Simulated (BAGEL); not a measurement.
# HBS (hydrogen boron sulfide) at HF/6-31G(d) (density fitting with cc-pvqz-jkfit, spherical functions)

Aim: the vertical singlet–triplet gap of HBS (hydrogen boron sulfide) at HF/6-31G* (density fitting with cc-pvqz-jkfit, spherical functions), from 2 runs. 

Program for the calculation: BAGEL 1.2.2.

3 further runs of the same task are left out: 3 set aside as unsound or not needed.

**Experimental background.**

From NIST CCCBDB, for the gas: dipole moment 1.3 D.

How close the calculation comes is told below.

**1. The structure to begin with**

HBS: 3 atoms, total charge 0, spin state singlet. SMILES: `B=S`. The shape is that of a PBE0-D4/def2-TZVP optimisation.

Bond lengths: B1–S2 1.598 Å, B1–H3 1.175 Å. Angles: S2–B1–H3 180.0°.

**2. A single-point energy at HF/6-31G(d) (density fitting with cc-pvqz-jkfit, spherical functions)**

calc.json reads:

```json
{ "bagel": [

{
  "title": "molecule",
  "basis": "6-31gs.json",
  "df_basis": "cc-pvqz-jkfit",
  "angstrom": true,
  "geometry": [
    { "atom": "B", "xyz": [      -0.038660,      -0.014560,       0.134750 ] },
    { "atom": "S", "xyz": [       0.399170,       0.147640,      -1.393290 ] },
    { "atom": "H", "xyz": [      -0.360510,      -0.133080,       1.258530 ] }
  ]
},

{
  "title": "hf"
},

{
  "title": "print",
  "file": "orbitals.molden",
  "orbitals": true
}

]}
```

The basis set 6-31G* is read from a file made from the Basis Set Exchange's data (not shown).

Run with:

```console
$ BAGEL_NUM_THREADS=1 BAGEL calc.json > calc.out
```

Output:

```text
* using 1 threads per process

  ===============================================================
  ===============================================================

  *** Geometry ***

  { "atom" : "B", "xyz" : [     -0.073057,     -0.027514,      0.254641 ] },
  { "atom" : "S", "xyz" : [      0.754322,      0.278999,     -2.632937 ] },
  { "atom" : "H", "xyz" : [     -0.681265,     -0.251485,      2.378277 ] },

  Number of auxiliary basis functions:      305

  Since a DF basis is specified, we compute 2- and 3-index integrals:
    o Being stored without compression. Storage requirement is 0.003 GB

  Number of basis functions:       34
  Number of electrons      :       22

    * METHOD: MOLECULE                             0.05

  *** RHF ***

  === Nuclear Repulsion ===
    31.8010848270

      * DIIS with orbital gradients will be used.

  === RHF iteration (6-31gs.json) ===
      0       -422.76012817          0.01434056           0.01
      1       -422.78508364          0.00593945           0.01
      2       -422.78943943          0.00246963           0.01
      3       -422.79030443          0.00024747           0.01
      4       -422.79031786          0.00007417           0.01
      5       -422.79031934          0.00001833           0.01
      6       -422.79031945          0.00000394           0.01
      7       -422.79031946          0.00000099           0.01
      8       -422.79031946          0.00000041           0.01
      9       -422.79031946          0.00000009           0.01
     10       -422.79031946          0.00000001           0.01
     11       -422.79031946          0.00000000           0.01
    * SCF iteration converged.

    * Permanent dipole moment:
           (    0.236130,     0.087532,    -0.824061) a.u.

    * METHOD: HF                                   0.11

    * METHOD: PRINT                                0.00

  ===============================================================
```

Run time: 0.32 s. Hardware: 1 thread of Arm Neoverse V2, shared host.

**3. The triplet**

input.json reads:

```json
{ "bagel" : [

{
  "title" : "molecule",
  "basis" : "6-31gs.json",
  "df_basis" : "cc-pvqz-jkfit",
  "angstrom" : true,
  "geometry" : [
    { "atom" : "B", "xyz" : [   -0.038660,   -0.014560,    0.134750 ] },
    { "atom" : "S", "xyz" : [    0.399170,    0.147640,   -1.393290 ] },
    { "atom" : "H", "xyz" : [   -0.360510,   -0.133080,    1.258530 ] }
  ]
},
{
  "title" : "uhf",
  "nopen" : 2
},
{
  "title" : "print",
  "file" : "orbitals.molden",
  "orbitals" : true
}

]}
```

The basis set 6-31G* is read from a file made from the Basis Set Exchange's data (not shown).

Run with:

```console
$ BAGEL_NUM_THREADS=1 BAGEL input.json > input.out
```

Output:

```text
* using 1 threads per process

  ===============================================================
  ===============================================================

  *** Geometry ***

  { "atom" : "B", "xyz" : [     -0.073057,     -0.027514,      0.254641 ] },
  { "atom" : "S", "xyz" : [      0.754322,      0.278999,     -2.632937 ] },
  { "atom" : "H", "xyz" : [     -0.681265,     -0.251485,      2.378277 ] },

  Number of auxiliary basis functions:      305

  Since a DF basis is specified, we compute 2- and 3-index integrals:
    o Being stored without compression. Storage requirement is 0.003 GB

  Number of basis functions:       34
  Number of electrons      :       22

    * METHOD: MOLECULE                             0.05

  *** Open-shell HF ***

  === Nuclear Repulsion ===
    31.8010848270

      * DIIS with orbital gradients will be used.

  === UHF iteration (6-31gs.json) ===
      0       -422.61405511          0.02608184           0.01
      1       -422.64449776          0.00686922           0.01
      2       -422.64785764          0.00221417           0.01
      3       -422.64843326          0.00064748           0.01
      4       -422.64856991          0.00015945           0.01
      5       -422.64860834          0.00004752           0.01
      6       -422.64861689          0.00001343           0.01
      7       -422.64861849          0.00000666           0.01
      8       -422.64861919          0.00000223           0.01
      9       -422.64861930          0.00000076           0.01
     10       -422.64861931          0.00000033           0.01
     11       -422.64861932          0.00000017           0.01
     12       -422.64861932          0.00000008           0.01
     13       -422.64861932          0.00000004           0.01
     14       -422.64861932          0.00000002           0.01
     15       -422.64861932          0.00000001           0.01
     16       -422.64861932          0.00000001           0.01
    * SCF iteration converged.

    * S^2 (UHF) is 2.0225

    * Permanent dipole moment:
           (   -0.002230,    -0.001172,     0.007534) a.u.

    * METHOD: UHF                                  0.25

    * METHOD: PRINT                                0.00

  ===============================================================
```

It took 0.46 s on 1 thread of Arm Neoverse V2, shared host.

**4. Summary of results**

At HF/6-31G* (density fitting with cc-pvqz-jkfit, spherical functions):

| quantity | value |
| --- | --- |
| singlet: total energy | -422.79032 Eh |
| singlet: dipole moment | 2.19 D |
| singlet: HOMO energy | -10.93 eV |
| singlet: LUMO energy | 2.69 eV |
| singlet: HOMO–LUMO gap | 13.61 eV |
| triplet: total energy | -422.64862 Eh |
| triplet: dipole moment | 0.02 D |
| triplet: ⟨S²⟩ | 2.022 |
| vertical energy of the triplet above the singlet | 3.856 eV |

What this shows: At this shape the triplet lies 3.86 eV (89 kcal/mol) above the singlet. At HF/6-31G*: The measured dipole moment is 1.30 D (NIST CCCBDB); the computed value is 0.89 D (68 %) too high.
